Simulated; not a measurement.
# AlNH (quartet): from Hartree-Fock to the top rungs at scale of all distances = 0.870, 6-31G, part 2 of 2

Gaussian basis; 6-31G, core rule «outside noble gas», up to 6 orbitals frozen. Earlier steps stand in the parts before.

**8. CCSDT(Q) on UHF**

in.yaml

```yaml
crystal:
  periodic: [false, false, false]
  atoms:
    - {symbol: Al, position_ang: [0.000000, -0.027742, 0.600254]}
    - {symbol: N, position_ang: [0.000000, 0.105160, -1.055225]}
    - {symbol: H, position_ang: [0.000000, -0.718728, -1.404414]}
basis:
  gaussian: {orbitals: 6-31G}
magnetization: {spin_polarized: true, initial_magnetization: 3}
correlation: {method: ccsdt_q, electrons: outside_noble_gas}
```

The run is started by

```
$ dft run in.yaml --threads 1 --pin off --events-out ev --progress --plain --max-ram 2393MiB
```

Log, shortened:

```text
Functional definition: HF
  name "HF"
  cite "Fock, Z. Phys. 61, 126 (1930) doi:10.1007/BF01340294"
  parent pbe
[...]
514 factors; integrals over basis functions are off by at most 1.2e-7 eV
[...]
mean field -8074.41831665 eV, -296.7294000995 hartree, gradient 4.0e-6 eV, S^2 3.756731; 22 other end points of the search recorded, 0 dependent functions left out
determinant -8074.41831665 eV, -296.7294000995 hartree, with singles and doubles -8077.27092818 eV, -296.8342316396 hartree
determinant -8074.41546927 eV, -296.7292954602 hartree, with singles and doubles -8077.26768321 eV, -296.8341123893 hartree
determinant -8074.26680296 eV, -296.7238320740 hartree, with singles and doubles -8077.11549925 eV, -296.8285197319 hartree
determinant -8074.11382768 eV, -296.7182103364 hartree, with singles and doubles -8076.99661499 eV, -296.8241508160 hartree
[...]
determinant -8074.41546927 eV, -296.7292954602 hartree, with singles and doubles -8077.27029509 eV, -296.8342083741 hartree
determinant -8074.26680296 eV, -296.7238320740 hartree, with singles and doubles -8077.13374875 eV, -296.8291903887 hartree
determinant -8074.11382768 eV, -296.7182103364 hartree, with singles and doubles -8077.02368644 eV, -296.8251456734 hartree
6 core orbitals not correlated: weight in the atoms' cores, before any rotation towards them, 1.000 or more for the frozen orbitals, at most 0.000 for the correlated occupied ones
reference -8074.41831665 eV, -296.7294000995 hartree; 6, 3 occupied and 12, 15 virtual orbitals, 514 factors
second order -2.47110036 eV of doubles, -0.00000000 eV of singles
cycle   1  -2.67927986 eV  change   -2.1e-1 eV  update   6.2e-2
[...]
cycle  39  -2.92166262 eV  change    9.6e-9 eV  update   1.1e-6
perturbative correction -0.00662929 eV, -0.0002436219 hartree
Total energy: -8077.34660856 eV, -296.8370128424 hartree
```

Run time: 3.8 s. Hardware: 1 thread of Arm Neoverse V2, shared host.

From the report: ⟨S²⟩ of the determinant 3.757 (pure quartet: 3.75); correlation -2.9283 eV; T1 0.025; largest double amplitude 0.04.

**9. CCSDTQ on ROHF**

Edit in.yaml of step 8 so:

```diff
@@ -8,3 +8,3 @@
   gaussian: {orbitals: 6-31G}
-magnetization: {spin_polarized: true, initial_magnetization: 3}
-correlation: {method: ccsdt_q, electrons: outside_noble_gas}
+magnetization: {spin_polarized: false, initial_magnetization: 3}
+correlation: {method: ccsdtq, electrons: outside_noble_gas}
```

Launched as before.

Log, shortened:

```text
Functional definition: HF
  name "HF"
  cite "Fock, Z. Phys. 61, 126 (1930) doi:10.1007/BF01340294"
  parent pbe
[...]
514 factors; integrals over basis functions are off by at most 1.2e-7 eV
[...]
mean field -8074.35569715 eV, -296.7270988754 hartree, gradient 1.9e-6 eV, S^2 3.750000; 20 other end points of the search recorded, 0 dependent functions left out
[...]
determinant -8074.35569715 eV, -296.7270988754 hartree, with singles and doubles -8077.26778097 eV, -296.8341159818 hartree
determinant -8074.35134059 eV, -296.7269387748 hartree, with singles and doubles -8077.26421522 eV, -296.8339849430 hartree
determinant -8074.19402286 eV, -296.7211574549 hartree, with singles and doubles -8077.11214824 eV, -296.8283965844 hartree
determinant -8074.07849087 eV, -296.7169117324 hartree, with singles and doubles -8076.99519630 eV, -296.8240986800 hartree
[...]
determinant -8074.35569715 eV, -296.7270988754 hartree, with singles and doubles -8077.27038849 eV, -296.8342118063 hartree
determinant -8074.35134059 eV, -296.7269387748 hartree, with singles and doubles -8077.26759549 eV, -296.8341091656 hartree
determinant -8074.19402286 eV, -296.7211574549 hartree, with singles and doubles -8077.13123253 eV, -296.8290979192 hartree
determinant -8074.07849087 eV, -296.7169117324 hartree, with singles and doubles -8077.02222613 eV, -296.8250920079 hartree
6 core orbitals not correlated: weight in the atoms' cores, before any rotation towards them, 1.000 or more for the frozen orbitals, at most 0.000 for the correlated occupied ones
reference -8074.35569715 eV, -296.7270988754 hartree; 6, 3 occupied and 12, 15 virtual orbitals, 514 factors
second order -2.48941600 eV of doubles, -0.03246813 eV of singles
cycle   1  -2.73015254 eV  change   -2.1e-1 eV  update   6.4e-2
[...]
cycle  53  -2.98974039 eV  change   -6.0e-7 eV  update   5.5e-7
Total energy: -8077.34543754 eV, -296.8369698081 hartree
```

Run time: 2.2 min. Hardware: 1 thread of Arm Neoverse V2, shared host.

From the report: correlation -2.9897 eV; T1 0.043; largest double amplitude 0.05.

**10. CASSCF and MRCISD+Q, 5 electrons in 5 orbitals**

Edit in.yaml of step 9 so:

```diff
@@ -9,2 +9,2 @@
 magnetization: {spin_polarized: false, initial_magnetization: 3}
-correlation: {method: ccsdtq, electrons: outside_noble_gas}
+correlation: {method: fic_mrcisd_q, electrons: outside_noble_gas, active_space: {window: {electrons: 5, orbitals: 5}}}
```

Launched as before.

Log, shortened:

```text
Functional definition: HF
  name "HF"
  cite "Fock, Z. Phys. 61, 126 (1930) doi:10.1007/BF01340294"
  parent pbe
[...]
303 factors; integrals over basis functions are off by at most 3.0e-4 eV
[...]
mean field -8074.35553731 eV, -296.7270930013 hartree, gradient 3.5e-6 eV, S^2 3.750000; 17 other end points of the search recorded, 0 dependent functions left out
reference -8074.35118321 eV, -296.7269329910 hartree; 12, 9 occupied and 12, 15 virtual orbitals, 303 factors
state -8074.78921074 eV, -296.7430302059 hartree
contracted CI cycle   1: correlation 0.00000000 eV, 0.0000000000 hartree, residual 1.28e1 eV
contracted CI cycle   2: correlation -2.22864803 eV, -0.0819013045 hartree, residual 2.58e0 eV
contracted CI cycle   3: correlation -2.36910536 eV, -0.0870630162 hartree, residual 9.49e-1 eV
[...]
contracted CI cycle   5: correlation -2.42775564 eV, -0.0892183740 hartree, residual 1.43e-1 eV
contracted CI cycle   6: correlation -2.42828598 eV, -0.0892378639 hartree, residual 6.12e-2 eV
contracted CI cycle   7: correlation -2.42838446 eV, -0.0892414827 hartree, residual 2.75e-2 eV
contracted CI cycle   8: correlation -2.42840740 eV, -0.0892423260 hartree, residual 1.46e-2 eV
contracted CI cycle   9: correlation -2.42841421 eV, -0.0892425760 hartree, residual 8.23e-3 eV
contracted CI cycle  10: correlation -2.42841627 eV, -0.0892426517 hartree, residual 4.27e-3 eV
contracted CI cycle  11: correlation -2.42841678 eV, -0.0892426707 hartree, residual 2.19e-3 eV
contracted CI cycle  12: correlation -2.42841692 eV, -0.0892426757 hartree, residual 1.06e-3 eV
state -8074.75502829 eV, -296.7417740243 hartree; corrected -8077.29629124 eV, -296.8351637152 hartree
state -8074.78921074 eV, -296.7430302059 hartree; corrected -8077.31724949 eV, -296.8359339166 hartree
Total energy: -8077.31724949 eV, -296.8359339166 hartree
```

It took 2 s on 1 thread of Arm Neoverse V2, shared host.

From the report: 25 determinants; active occupations 1.99, 1.00, 1.00, 1.00, 0.01.

**11. CASSCF and NEVPT2, 5 electrons in 5 orbitals**

Edit in.yaml of step 10 so:

```diff
@@ -9,2 +9,2 @@
 magnetization: {spin_polarized: false, initial_magnetization: 3}
-correlation: {method: fic_mrcisd_q, electrons: outside_noble_gas, active_space: {window: {electrons: 5, orbitals: 5}}}
+correlation: {method: sc_nevpt2, electrons: outside_noble_gas, active_space: {window: {electrons: 5, orbitals: 5}}}
```

Same command.

Log, shortened:

```text
Functional definition: HF
  name "HF"
  cite "Fock, Z. Phys. 61, 126 (1930) doi:10.1007/BF01340294"
  parent pbe
[...]
303 factors; integrals over basis functions are off by at most 3.0e-4 eV
[...]
mean field -8074.35553731 eV, -296.7270930013 hartree, gradient 3.5e-6 eV, S^2 3.750000; 17 other end points of the search recorded, 0 dependent functions left out
reference -8074.35118321 eV, -296.7269329910 hartree; 12, 9 occupied and 12, 15 virtual orbitals, 303 factors
state -8074.78921074 eV, -296.7430302059 hartree
state -8074.78921074 eV, -296.7430302059 hartree; corrected -8076.88311363 eV, -296.8199797180 hartree
state -8074.75502829 eV, -296.7417740243 hartree
state -8074.75502829 eV, -296.7417740243 hartree; corrected -8076.93646953 eV, -296.8219405111 hartree
state -8074.75502829 eV, -296.7417740243 hartree; corrected -8076.93646953 eV, -296.8219405111 hartree
the orbitals are reached from a further start. From the first start the search ends at -8074.78920955 eV, -296.7430301621 hartree
WARN: the results are in doubt because another end's mean lies 0.034 eV lower, and its corrected mean 0.053 eV higher
Total energy: -8076.93646953 eV, -296.8219405111 hartree
In doubt: another end's mean lies 0.034 eV lower, and its corrected mean 0.053 eV higher
```

Wall time 1.8 s (1 thread of Arm Neoverse V2, shared host).

From the report: 25 determinants; active occupations 1.98, 1.00, 1.00, 1.00, 0.02. Mind the lines of doubt at the end of the log.

**12. Full CI**

Edit in.yaml of step 11 so:

```diff
@@ -9,2 +9,2 @@
 magnetization: {spin_polarized: false, initial_magnetization: 3}
-correlation: {method: sc_nevpt2, electrons: outside_noble_gas, active_space: {window: {electrons: 5, orbitals: 5}}}
+correlation: {method: fci, electrons: outside_noble_gas}
```

Same command.

Log, shortened:

```text
Functional definition: HF
  name "HF"
  cite "Fock, Z. Phys. 61, 126 (1930) doi:10.1007/BF01340294"
  parent pbe
[...]
514 factors; integrals over basis functions are off by at most 1.2e-7 eV
[...]
mean field -8074.35569715 eV, -296.7270988754 hartree, gradient 1.9e-6 eV, S^2 3.750000; 17 other end points of the search recorded, 0 dependent functions left out
[...]
determinant -8074.35134059 eV, -296.7269387748 hartree, with singles and doubles -8077.26412749 eV, -296.8339817189 hartree
determinant -8074.19402286 eV, -296.7211574549 hartree, with singles and doubles -8077.11205944 eV, -296.8283933212 hartree
determinant -8074.07849087 eV, -296.7169117324 hartree, with singles and doubles -8076.99514706 eV, -296.8240968706 hartree
determinant -8074.35134059 eV, -296.7269387748 hartree, with singles and doubles -8077.26750821 eV, -296.8341059581 hartree
determinant -8074.19402286 eV, -296.7211574549 hartree, with singles and doubles -8077.13114084 eV, -296.8290945499 hartree
determinant -8074.07849087 eV, -296.7169117324 hartree, with singles and doubles -8077.02216680 eV, -296.8250898275 hartree
6 core orbitals not correlated: weight in the atoms' cores, before any rotation towards them, 1.000 or more for the frozen orbitals, at most 0.000 for the correlated occupied ones
reference -8074.35134059 eV, -296.7269387748 hartree; 6, 3 occupied and 12, 15 virtual orbitals, 514 factors
state -8077.34530829 eV, -296.8369650585 hartree
Total energy: -8077.34530829 eV, -296.8369650585 hartree
```

Run time: 1.9 min. Hardware: 1 thread of Arm Neoverse V2, shared host; peak memory 0.99 GiB.

From the report: 7,588,672 determinants, symmetry A''.

**13. Natural occupations**

Natural occupations of the FCI state about the gap (report; correlated orbitals 1 to 10): 1.982, 1.971, 1.951, 0.999, 0.996, 0.992, 0.027, 0.024, 0.020, 0.016. The count of effectively unpaired electrons, Σ n²(2 − n)², is 3.02; a single determinant of this spin has 3.

**14. All levels against the top one**

The yardstick is full CI for this spin, exact in this basis with these frozen cores. Rows without a time come out of other runs: HF, MP2 and CCSD of CCSD(T), CCSDT of CCSDT(Q), CASSCF and MRCISD of the multireference runs.

Differences are taken before rounding.

```tsv
method	energy from the lowest RHF (meV)	from FCI (meV)	time
RHF	0.0	+2989.8	
UHF	-62.6	+2927.1	
RMP2	-2521.9	+467.9	
UMP2	-2533.7	+456.1	
CISD	-2816.8	+173.0	0.75 s
RCCSD	-2914.7	+75.1	
UCCSD	-2917.2	+72.5	
RCCSD(T)	-2971.3	+18.4	1.5 s
UCCSD(T)	-2972.0	+17.8	1.8 s
BCCD(T)	-2969.8	+20.0	1.8 s
RCCSDT	-2983.8	+6.0	
UCCSDT	-2984.4	+5.3	
RCCSDT(Q)	-2989.5	+0.2	4.3 s
UCCSDT(Q)	-2991.1	-1.3	3.8 s
RCCSDTQ	-2989.9	-0.1	2.2 min
CASSCF pair	-433.7	+2556.1	
MRCISD pair	-2830.6	+159.2	
MRCISD+Q pair	-2961.7	+28.1	2 s
FCI	-2989.8	0	1.9 min
```

Among the levels timed on like hardware and quicker than the yardstick, those that no quicker one beats, quickest first: CISD (0.75 s, +173.0 meV); RCCSD(T) (1.5 s, +18.4 meV); UCCSD(T) (1.8 s, +17.8 meV); UCCSDT(Q) (3.8 s, -1.3 meV); RCCSDT(Q) (4.3 s, +0.2 meV).

Not comparable, so not listed: CASSCF and NEVPT2, 5 electrons in 5 orbitals (they don't share determinant, frozen orbitals or solution with the rows shown, or repeat one).

**15. Outcome**

What follows sums up all 2 parts.

| quantity | value |
| --- | --- |
| FCI below the RHF energy | -2.9898 eV |
| RMP2 from FCI | +467.9 meV |
| UMP2 from FCI | +456.1 meV |
| RCCSD from FCI | +75.1 meV |
| RCCSD(T) from FCI | +18.4 meV |
| UCCSD(T) from FCI | +17.8 meV |
| RCCSDT(Q) from FCI | +0.2 meV |
| UCCSDT(Q) from FCI | -1.3 meV |
| MRCISD+Q pair from FCI | +28.1 meV |
| levels within 1 kcal/mol (43 meV) | RCCSD(T), UCCSD(T), BCCD(T), RCCSDT, UCCSDT, RCCSDT(Q), UCCSDT(Q), RCCSDTQ, MRCISD+Q pair |
| T1 diagnostic | 0.030 |
| effectively unpaired electrons | 3.02 |

RCCSD(T) lands +18.4 meV from the yardstick (0.6 % of the correlation energy). One determinant dominates. These misses are within one basis, not against nature; the frozen cores of restricted and unrestricted runs differ, which can shift their rows.

For cost: RCCSDT(Q) gets within 0.2 meV in 4.3 s, where FCI took 1.9 min; the quickest level in the cost chart, CISD, takes 0.75 s and misses by 173.0 meV.
